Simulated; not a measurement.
We consider zinc-blende CdSe, described by Hartree–Fock (plane waves, PAW).

Total energies, extrapolated to zero smearing (they compare only within this program, potentials and cutoff; free atoms with spin allowed, lowest state found):

```csv
system,energy (eV/atom)
"zinc-blende CdSe, relaxed",-6814.4657
free Cd atom,-8196.8567
free Se atom,-5428.8462
```

Task: Work out the cohesive energy per atom.

Result: E_coh = [1 × (-8196.8567) + 1 × (-5428.8462)]/2 − (-6814.4657) = 1.61 eV/atom. The reference value is 2.46 eV/atom (measured, temperature not stated, not corrected to a static lattice; as tabulated in Verma et al. (2010), arXiv:1001.1248), a difference of -0.85 eV/atom.

The PAW data were made under PBE.

Note: the relaxed cell is over a tenth larger in volume than the published one. Hartree–Fock leaves out electron correlation, which tends to make such crystals too large and too weakly bound.

The program is a first-principles code.
